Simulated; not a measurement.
**SiH3O (doublet): one geometry, many settings**

Aim: run SiH3O (doublet) at one geometry under a spread of methods and options, and see what each costs and gives.

Program: an electronic-structure code, Gaussian basis. Level of theory: the settings change from run to run. These are calculated values, not measurements.

23 further runs of the same task are left out: 3 for a known fault of the program, 9 that didn't finish, 11 set aside as unsound or not needed.

### 1 The system

The geometry is a PBE0/def2-TZVP stationary point (not a proven minimum).

5 atoms, charge 0, spin multiplicity 2.

Atoms are counted from 1 here; the program's logs count them from 0.

Bond lengths: Si1–O2 1.657 Å, Si1–H3 1.493 Å, Si1–H4 1.485 Å, Si1–H5 1.485 Å. Angles: O2–Si1–H3 100.6°, O2–Si1–H4 112.5°, O2–Si1–H5 112.5°, H3–Si1–H4 110.4°, H3–Si1–H5 110.4°, H4–Si1–H5 110.2°.

As a file:

| atom | x (Å) | y (Å) | z (Å) |
| --- | --- | --- | --- |
| Si1 | 0.0041 | 0.0000 | 0.5327 |
| O2 | -0.0220 | 0.0000 | -1.1244 |
| H3 | 1.4763 | -0.0001 | 0.7831 |
| H4 | -0.6202 | 1.2180 | 1.1100 |
| H5 | -0.6204 | -1.2179 | 1.1100 |

### 2 NEVPT2(7,4)/6-31G*

Input file in.yaml:

```yaml
crystal:
  periodic: [false, false, false]
  atoms:
    - {symbol: Si, position_ang: [0.004053, 0.000000, 0.532729]}
    - {symbol: O, position_ang: [-0.021964, 0.000002, -1.124355]}
    - {symbol: H, position_ang: [1.476262, -0.000114, 0.783135]}
    - {symbol: H, position_ang: [-0.620188, 1.217950, 1.110025]}
    - {symbol: H, position_ang: [-0.620376, -1.217854, 1.110025]}
basis:
  gaussian: {orbitals: "6-31G*"}
magnetization: {spin_polarized: false, initial_magnetization: 1}
hamiltonian: {pseudopotentials: {relativity: scalar}}
correlation: {method: sc_nevpt2, electrons: all, active_space: {window: {electrons: 7, orbitals: 4}}}
```

Command:

```console
dft run in.yaml --threads 1 --pin off --events-out ev --progress --plain --max-ram 2393MiB
```

Standard output:

```text
Functional definition: HF
  name "HF"
  cite "Fock, Z. Phys. 61, 126 (1930) doi:10.1007/BF01340294"
  parent pbe
  exchange = exact_x
  correlation = 0
387 factors; integrals over basis functions are off by at most 1.3e-3 eV
mean field evaluation 1: about -9954.4400 eV, gradient 3.9e1 eV
mean field evaluation 2: about -9954.4656 eV, gradient 3.9e1 eV
mean field evaluation 4: about -9960.8868 eV, gradient 9.8e0 eV
mean field evaluation 8: about -9961.6687 eV, gradient 1.1e0 eV
mean field evaluation 16: about -9957.0793 eV, gradient 2.0e1 eV
mean field evaluation 32: about -9961.6201 eV, gradient 8.2e-1 eV
mean field evaluation 64: about -9960.0676 eV, gradient 8.5e0 eV
mean field evaluation 96: about -9961.6860 eV, gradient 8.7e-4 eV
mean field -9961.68595750 eV, -366.0852066650 hartree, gradient 4.9e-6 eV, S^2 0.750000; 7 other end points of the search recorded, 0 dependent functions left out
reference -9961.68595750 eV, -366.0852066650 hartree; 13, 12 occupied and 27, 28 virtual orbitals, 387 factors
state -9961.68595750 eV, -366.0852066650 hartree
state -9961.68595750 eV, -366.0852066650 hartree; corrected -9967.72853590 eV, -366.3072673254 hartree
WARN: 3 active orbitals are nearly empty or full. The corrections depend on them more than the energy does, and are more stable in an active space without them
Total energy: -9967.72853590 eV, -366.3072673254 hartree
Relativity: scalar
```

It took 1.2 s on 1 thread of Arm Neoverse V2, shared host.

From the report: 2 determinants; active occupations 2.00, 2.00, 2.00, 1.00. The report marks this result as in doubt.

### 3 CCSD(T)/cc-pVDZ

in.yaml, as its differences from that of step 2:

```diff
@@ -9,5 +9,7 @@
 basis:
-  gaussian: {orbitals: "6-31G*"}
+  gaussian: {orbitals: cc-pVDZ}
 magnetization: {spin_polarized: false, initial_magnetization: 1}
-hamiltonian: {pseudopotentials: {relativity: scalar}}
-correlation: {method: sc_nevpt2, electrons: all, active_space: {window: {electrons: 7, orbitals: 4}}}
+hamiltonian: {xc: {name: PBE0}, pseudopotentials: {relativity: none}}
+correlation: {method: ccsd_t, electrons: valence}
+accuracy: high
+scf: {lower_state_search: light}
```

Same command.

Standard output (excerpt; [...] marks lines left out):

```text
Functional definition: PBE0
  name "PBE0"
  cite "Adamo & Barone, J. Chem. Phys. 110, 6158 (1999) doi:10.1063/1.478522"
  cite "Perdew, Burke & Ernzerhof, Phys. Rev. Lett. 77, 3865 (1996) doi:10.1103/PhysRevLett.77.3865"
  parent pbe
[...]
1034 factors; integrals over basis functions are off by at most 3.7e-9 eV
[...]
mean field -9965.97597816 eV, -366.2428620162 hartree, gradient 2.7e-8 eV, S^2 0.750000; 3 other end points of the search recorded, 0 dependent functions left out
[...]
6 core orbitals not correlated: weight in the atoms' cores, before any rotation towards them, 1.000 or more for the frozen orbitals, at most 0.000 for the correlated occupied ones
reference -9945.49339578 eV, -365.4901409972 hartree; 7, 6 occupied and 34, 35 virtual orbitals, 1034 factors
second order -7.14550163 eV of doubles, -0.37895784 eV of singles
cycle   1  -7.81299022 eV  change   -2.9e-1 eV  update   7.7e-2
[...]
cycle  27  -8.13795073 eV  change   1.3e-10 eV  update   1.3e-9
perturbative correction -0.17425448 eV, -0.0064037340 hartree
Total energy: -9953.80560099 eV, -365.7956089046 hartree
```

It took 11 s on 1 thread of Arm Neoverse V2, shared host.

From the report: correlation -8.3122 eV; T1 0.018; largest double amplitude 0.03. The orbitals are Kohn-Sham ones, so correlation energy and T1 don't compare with those on Hartree-Fock orbitals.

### 4 CCSD on UHF/def2-SVP

Input file in.yaml:

```yaml
crystal:
  periodic: [false, false, false]
  atoms:
    - {symbol: Si, position_ang: [0.004053, 0.000000, 0.532729]}
    - {symbol: O, position_ang: [-0.021964, 0.000002, -1.124355]}
    - {symbol: H, position_ang: [1.476262, -0.000114, 0.783135]}
    - {symbol: H, position_ang: [-0.620188, 1.217950, 1.110025]}
    - {symbol: H, position_ang: [-0.620376, -1.217854, 1.110025]}
basis:
  gaussian: {orbitals: def2-SVP}
magnetization: {spin_polarized: true, initial_magnetization: 1}
correlation: {method: ccsd, electrons: valence}
scf: {omitted_lower_state_checks: [cluster_reference]}
output: {forces: true}
```

Launched as before.

Standard output (excerpt; [...] marks lines left out):

```text
Functional definition: HF
  name "HF"
  cite "Fock, Z. Phys. 61, 126 (1930) doi:10.1007/BF01340294"
  parent pbe
[...]
447 factors; integrals over basis functions are off by at most 1.2e-3 eV
[...]
mean field -9941.92277110 eV, -365.3589229605 hartree, gradient 2.5e-6 eV, S^2 0.756312; 6 other end points of the search recorded, 0 dependent functions left out
6 core orbitals not correlated: weight in the atoms' cores, before any rotation towards them, 1.000 or more for the frozen orbitals, at most 0.000 for the correlated occupied ones
reference -9941.92277110 eV, -365.3589229605 hartree; 7, 6 occupied and 34, 35 virtual orbitals, 447 factors
second order -6.59054455 eV of doubles, -0.00000000 eV of singles
cycle   1  -7.24717070 eV  change   -6.6e-1 eV  update   6.8e-2
[...]
cycle  20  -7.56176624 eV  change   -2.3e-8 eV  update   4.1e-8
[...]
Total energy: -9949.48453734 eV, -365.6368127444 hartree
Atom 0 at     0.004053     0.000000     0.532729 Å, force     0.167664    -0.000013     1.077635 eV/Å
Atom 1 at    -0.021964     0.000002    -1.124355 Å, force    -0.079238     0.000006    -1.109513 eV/Å
Atom 2 at     1.476262    -0.000114     0.783135 Å, force    -0.120583     0.000009     0.052805 eV/Å
Atom 3 at    -0.620188     1.217950     1.110025 Å, force     0.016071    -0.089698    -0.010464 eV/Å
Atom 4 at    -0.620376    -1.217854     1.110025 Å, force     0.016085     0.089696    -0.010464 eV/Å
Dipole moment:    -0.016880     0.000001     0.317914 e Å
Checks for a lower state left out: cluster_reference
```

It took 3.9 s on 1 thread of Arm Neoverse V2, shared host.

From the report: ⟨S²⟩ of the determinant 0.756 (pure doublet: 0.75); correlation -7.5618 eV; T1 0.019; largest double amplitude 0.03.

### 5 NEVPT4(SD)(7,5)/STO-3G

Input file in.yaml:

```yaml
crystal:
  periodic: [false, false, false]
  atoms:
    - {symbol: Si, position_ang: [0.004053, 0.000000, 0.532729]}
    - {symbol: O, position_ang: [-0.021964, 0.000002, -1.124355]}
    - {symbol: H, position_ang: [1.476262, -0.000114, 0.783135]}
    - {symbol: H, position_ang: [-0.620188, 1.217950, 1.110025]}
    - {symbol: H, position_ang: [-0.620376, -1.217854, 1.110025]}
basis:
  gaussian: {orbitals: STO-3G, point_charges: [{charge: 0.50, position_ang: [6.274, -0.542, 0.462]}]}
magnetization: {spin_polarized: false, initial_magnetization: 1}
hamiltonian: {pseudopotentials: {relativity: scalar}}
correlation: {method: fic_nevpt4_sd, electrons: all, active_space: {window: {electrons: 7, orbitals: 5}, states: [{multiplicity: 2, weights: [1, 1, 0.5]}]}}
```

The command is unchanged.

Standard output (excerpt; [...] marks lines left out):

```text
Functional definition: HF
  name "HF"
  cite "Fock, Z. Phys. 61, 126 (1930) doi:10.1007/BF01340294"
  parent pbe
[...]
290 factors; integrals over basis functions are off by at most 2.8e-8 eV
[...]
mean field -9841.32356141 eV, -361.6619701931 hartree, gradient 1.8e-6 eV, S^2 0.750000; 5 other end points of the search recorded, 0 dependent functions left out
reference -9841.32356141 eV, -361.6619701931 hartree; 13, 12 occupied and 4, 5 virtual orbitals, 290 factors
state -9841.81264380 eV, -361.6799436396 hartree
state -9841.72953474 eV, -361.6768894377 hartree
state -9838.04690249 eV, -361.5415551990 hartree
state -9841.81264380 eV, -361.6799436396 hartree; corrected -9843.54197318 eV, -361.7434953219 hartree
state -9841.72953474 eV, -361.6768894377 hartree; corrected -9843.44730817 eV, -361.7400164470 hartree
state -9838.04690249 eV, -361.5415551990 hartree; corrected -9839.89783114 eV, -361.6095755719 hartree
state -9841.77046987 eV, -361.6783937763 hartree
state -9841.66994776 eV, -361.6746996566 hartree
state -9838.24984044 eV, -361.5490130311 hartree
state -9841.77046987 eV, -361.6783937763 hartree; corrected -9843.49515036 eV, -361.7417746150 hartree
state -9841.66994776 eV, -361.6746996566 hartree; corrected -9843.39930603 eV, -361.7382524011 hartree
state -9838.24984044 eV, -361.5490130311 hartree; corrected -9839.88855960 eV, -361.6092348492 hartree
state -9841.81264380 eV, -361.6799436396 hartree; corrected -9843.54197318 eV, -361.7434953219 hartree
state -9841.72953474 eV, -361.6768894377 hartree; corrected -9843.44730817 eV, -361.7400164470 hartree
state -9838.04690249 eV, -361.5415551990 hartree; corrected -9839.89783114 eV, -361.6095755719 hartree
Total energy: -9842.77527877 eV, -361.7153198220 hartree
Relativity: scalar
```

Wall time 0.6 s (1 thread of Arm Neoverse V2, shared host).

From the report: 50 determinants; active occupations (of the averaged states) 1.99, 1.78, 1.60, 1.60, 0.02.

### 6 CASCI(5,6)/6-31G

Input file in.yaml:

```yaml
crystal:
  periodic: [false, false, false]
  atoms:
    - {symbol: Si, position_ang: [0.004053, 0.000000, 0.532729]}
    - {symbol: O, position_ang: [-0.021964, 0.000002, -1.124355]}
    - {symbol: H, position_ang: [1.476262, -0.000114, 0.783135]}
    - {symbol: H, position_ang: [-0.620188, 1.217950, 1.110025]}
    - {symbol: H, position_ang: [-0.620376, -1.217854, 1.110025]}
basis:
  gaussian: {orbitals: 6-31G}
magnetization: {spin_polarized: false, initial_magnetization: 1}
correlation: {active_space: {window: {electrons: 5, orbitals: 6}, fixed_orbitals: true, states: [{multiplicity: 2, weights: [1, 0.5]}]}}
scf: {lower_state_search: full}
```

Same command.

Standard output (excerpt; [...] marks lines left out):

```text
Functional definition: HF
  name "HF"
  cite "Fock, Z. Phys. 61, 126 (1930) doi:10.1007/BF01340294"
  parent pbe
[...]
581 factors; integrals over basis functions are off by at most 4.7e-8 eV
[...]
mean field -9943.20708924 eV, -365.4061207816 hartree, gradient 2.4e-6 eV, S^2 0.750000; 14 other end points of the search recorded, 0 dependent functions left out
reference -9943.20708924 eV, -365.4061207816 hartree; 13, 12 occupied and 15, 16 virtual orbitals, 581 factors
state -9943.29925394 eV, -365.4095077720 hartree
state -9937.81200813 eV, -365.2078552078 hartree
Total energy: -9941.47017200 eV, -365.3422902506 hartree
```

It took 0.57 s on 1 thread of Arm Neoverse V2, shared host.

From the report: 152 determinants; active occupations (of the averaged states) 2.00, 1.66, 1.32, 0.02, 0.01, 0.00.

### 7 MP2 on UHF/def2-SVP

Input file in.yaml:

```yaml
crystal:
  periodic: [false, false, false]
  atoms:
    - {symbol: Si, position_ang: [0.004053, 0.000000, 0.532729]}
    - {symbol: O, position_ang: [-0.021964, 0.000002, -1.124355]}
    - {symbol: H, position_ang: [1.476262, -0.000114, 0.783135]}
    - {symbol: H, position_ang: [-0.620188, 1.217950, 1.110025]}
    - {symbol: H, position_ang: [-0.620376, -1.217854, 1.110025]}
basis:
  gaussian: {orbitals: def2-SVP}
magnetization: {spin_polarized: true, initial_magnetization: 1}
correlation: {method: mp2, electrons: valence}
accuracy: high
output: {forces: true}
```

Same command.

Standard output (excerpt; [...] marks lines left out):

```text
Functional definition: HF
  name "HF"
  cite "Fock, Z. Phys. 61, 126 (1930) doi:10.1007/BF01340294"
  parent pbe
[...]
951 factors; integrals over basis functions are off by at most 3.8e-9 eV
[...]
mean field -9941.92282885 eV, -365.3589250829 hartree, gradient 2.0e-8 eV, S^2 0.756312; 6 other end points of the search recorded, 0 dependent functions left out
6 core orbitals not correlated: weight in the atoms' cores, before any rotation towards them, 1.000 or more for the frozen orbitals, at most 0.000 for the correlated occupied ones
reference -9941.92282885 eV, -365.3589250829 hartree; 7, 6 occupied and 34, 35 virtual orbitals, 951 factors
second order -6.59057735 eV of doubles, -0.00000000 eV of singles
[...]
Total energy: -9948.51340620 eV, -365.6011243332 hartree
Atom 0 at     0.004053     0.000000     0.532729 Å, force     0.264436    -0.000020     1.244088 eV/Å
Atom 1 at    -0.021964     0.000002    -1.124355 Å, force    -0.099707     0.000008    -1.200499 eV/Å
Atom 2 at     1.476262    -0.000114     0.783135 Å, force    -0.204380     0.000016     0.037436 eV/Å
Atom 3 at    -0.620188     1.217950     1.110025 Å, force     0.019815    -0.135105    -0.040513 eV/Å
Atom 4 at    -0.620376    -1.217854     1.110025 Å, force     0.019836     0.135101    -0.040513 eV/Å
Dipole moment:    -0.025163     0.000002     0.304623 e Å
```

Run time: 2 s. Hardware: 1 thread of Arm Neoverse V2, shared host.

From the report: ⟨S²⟩ of the determinant 0.756 (pure doublet: 0.75).

### 8 NEVPT2(3,4)/cc-pVDZ

in.yaml, as its differences from that of step 7:

```diff
@@ -9,6 +9,5 @@
 basis:
-  gaussian: {orbitals: def2-SVP}
-magnetization: {spin_polarized: true, initial_magnetization: 1}
-correlation: {method: mp2, electrons: valence}
-accuracy: high
-output: {forces: true}
+  gaussian: {orbitals: cc-pVDZ, point_charges: [{charge: 1.00, position_ang: [5.363, 0.388, -0.152]}]}
+magnetization: {spin_polarized: false, initial_magnetization: 1}
+correlation: {method: sc_nevpt2, electrons: outside_noble_gas, active_space: {window: {electrons: 3, orbitals: 4}}}
+scf: {lower_state_search: off}
```

Same command.

Standard output (excerpt; [...] marks lines left out):

```text
Functional definition: HF
  name "HF"
  cite "Fock, Z. Phys. 61, 126 (1930) doi:10.1007/BF01340294"
  parent pbe
[...]
439 factors; integrals over basis functions are off by at most 1.1e-3 eV
[...]
mean field -9946.03794992 eV, -365.5101529928 hartree, gradient 2.1e-6 eV, S^2 0.750000; 0 other end points of the search recorded, 0 dependent functions left out
reference -9946.03794992 eV, -365.5101529928 hartree; 13, 12 occupied and 34, 35 virtual orbitals, 439 factors
state -9946.55571524 eV, -365.5291805173 hartree
state -9946.55571524 eV, -365.5291805173 hartree; corrected -9952.70009209 eV, -365.7549822019 hartree
Total energy: -9952.70009209 eV, -365.7549822019 hartree
Checks for a lower state left out: stability, starts, cluster_reference, orbital_swaps, neighbouring_geometries, increment
```

It took 0.81 s on 1 thread of Arm Neoverse V2, shared host.

From the report: 24 determinants; active occupations 1.98, 1.00, 0.02, 0.01.

### 9 CCSD(T)/cc-pVDZ

Input file in.yaml:

```yaml
crystal:
  periodic: [false, false, false]
  atoms:
    - {symbol: Si, position_ang: [0.004053, 0.000000, 0.532729]}
    - {symbol: O, position_ang: [-0.021964, 0.000002, -1.124355]}
    - {symbol: H, position_ang: [1.476262, -0.000114, 0.783135]}
    - {symbol: H, position_ang: [-0.620188, 1.217950, 1.110025]}
    - {symbol: H, position_ang: [-0.620376, -1.217854, 1.110025]}
basis:
  gaussian: {orbitals: cc-pVDZ}
magnetization: {spin_polarized: false, initial_magnetization: 1}
hamiltonian: {xc: {name: B3LYP}}
correlation: {method: ccsd_t, electrons: outside_noble_gas}
scf: {lower_state_search: light}
```

Same command.

Standard output (excerpt; [...] marks lines left out):

```text
Functional definition: B3LYP
  name "B3LYP"
  cite "Stephens, Devlin, Chabalowski & Frisch, J. Phys. Chem. 98, 11623 (1994) doi:10.1021/j100096a001"
  cite "Becke, Phys. Rev. A 38, 3098 (1988) doi:10.1103/PhysRevA.38.3098"
  cite "Lee, Yang & Parr, Phys. Rev. B 37, 785 (1988) doi:10.1103/PhysRevB.37.785"
  cite "Vosko, Wilk & Nusair, Can. J. Phys. 58, 1200 (1980) doi:10.1139/p80-159"
[...]
439 factors; integrals over basis functions are off by at most 1.1e-3 eV
[...]
mean field -9972.23131325 eV, -366.4727413409 hartree, gradient 8.5e-7 eV, S^2 0.750000; 4 other end points of the search recorded, 0 dependent functions left out
[...]
6 core orbitals not correlated: weight in the atoms' cores, before any rotation towards them, 1.000 or more for the frozen orbitals, at most 0.000 for the correlated occupied ones
reference -9945.42050210 eV, -365.4874622041 hartree; 7, 6 occupied and 34, 35 virtual orbitals, 439 factors
second order -7.19968002 eV of doubles, -0.41241645 eV of singles
cycle   1  -7.85879567 eV  change   -2.4e-1 eV  update   7.9e-2
[...]
cycle  13  -8.19678854 eV  change    6.1e-6 eV  update   1.1e-5
perturbative correction -0.17539484 eV, -0.0064456415 hartree
Total energy: -9953.79268548 eV, -365.7951342685 hartree
```

Wall time 4.8 s (1 thread of Arm Neoverse V2, shared host).

From the report: correlation -8.3722 eV; T1 0.020; largest double amplitude 0.03. The orbitals are Kohn-Sham ones, so correlation energy and T1 don't compare with those on Hartree-Fock orbitals.

### 10 CASSCF(3,3)/cc-pVDZ

in.yaml, as its differences from that of step 9:

```diff
@@ -11,4 +11,3 @@
 magnetization: {spin_polarized: false, initial_magnetization: 1}
-hamiltonian: {xc: {name: B3LYP}}
-correlation: {method: ccsd_t, electrons: outside_noble_gas}
-scf: {lower_state_search: light}
+correlation: {active_space: {window: {electrons: 3, orbitals: 3}}}
+scf: {lower_state_search: off}
```

Launched as before.

Standard output:

```text
Functional definition: HF
  name "HF"
  cite "Fock, Z. Phys. 61, 126 (1930) doi:10.1007/BF01340294"
  parent pbe
  exchange = exact_x
  correlation = 0
these checks for a lower state are left out or cut short: stability, starts, cluster_reference, orbital_swaps, neighbouring_geometries, increment
439 factors; integrals over basis functions are off by at most 1.1e-3 eV
mean field evaluation 1: about -9939.1317 eV, gradient 3.7e1 eV
mean field evaluation 2: about -9939.1618 eV, gradient 3.7e1 eV
mean field evaluation 4: about -9945.2205 eV, gradient 9.3e0 eV
mean field evaluation 8: about -9945.9763 eV, gradient 1.0e0 eV
mean field -9945.99208690 eV, -365.5084675581 hartree, gradient 6.3e-6 eV, S^2 0.750000; 0 other end points of the search recorded, 0 dependent functions left out
reference -9945.99208690 eV, -365.5084675581 hartree; 13, 12 occupied and 34, 35 virtual orbitals, 439 factors
state -9946.35408955 eV, -365.5217709099 hartree
Total energy: -9946.35408955 eV, -365.5217709099 hartree
Checks for a lower state left out: stability, starts, cluster_reference, orbital_swaps, neighbouring_geometries, increment
```

Run time: 0.48 s. Hardware: 1 thread of Arm Neoverse V2, shared host.

From the report: 9 determinants; active occupations 1.98, 1.00, 0.02.

### 11 All runs side by side

Where basis and cores are those of an earlier UCCSDT(Q)/cc-pVDZ run (-9953.8895 eV), and the state is the same kind, the miss against it is given. † marks a result that the program doubts.

| level | correlated | functions | energy (eV) | from UCCSDT(Q) (meV) | time |
| --- | --- | --- | --- | --- | --- |
| NEVPT2(7,4)/6-31G* (relativity set) † | all | 40 | -9967.7285 |  | 1.2 s |
| CCSD(T)/cc-pVDZ (on PBE0 orbitals) | valence | 47 | -9953.8056 |  | 11 s |
| CCSD on UHF/def2-SVP | valence | 47 | -9949.4845 |  | 3.9 s |
| NEVPT4(SD)(7,5)/STO-3G (mean of several states, beside a point charge, relativity set) | all | 17 | -9842.7753 |  | 0.6 s |
| CASCI(5,6)/6-31G (mean of several states) |  | 28 | -9941.4702 |  | 0.57 s |
| MP2 on UHF/def2-SVP | valence | 47 | -9948.5134 |  | 2 s |
| NEVPT2(3,4)/cc-pVDZ (beside a point charge) | outside noble gas | 47 | -9952.7001 |  | 0.81 s |
| CCSD(T)/cc-pVDZ (on B3LYP orbitals) | outside noble gas | 47 | -9953.7927 | 96.9 | 4.8 s |
| CASSCF(3,3)/cc-pVDZ |  | 47 | -9946.3541 | 7535.4 | 0.48 s |

### 12 Results

| quantity | value |
| --- | --- |
| runs | 9 |
| quickest | CASSCF(3,3)/cc-pVDZ, 0.48 s |
| slowest | CCSD(T)/cc-pVDZ (on PBE0 orbitals), 11 s |

What this shows: Total energies in different bases, with other cores or another treatment of relativity can't be set against each other. CCSD(T)/cc-pVDZ (on PBE0 orbitals) took 22 times as long as CASSCF(3,3)/cc-pVDZ; the jobs differ in more than the method. Hartree-Fock, CASSCF and CASCI lack dynamic correlation by design. Cores frozen from Kohn-Sham orbitals shift the total energy.
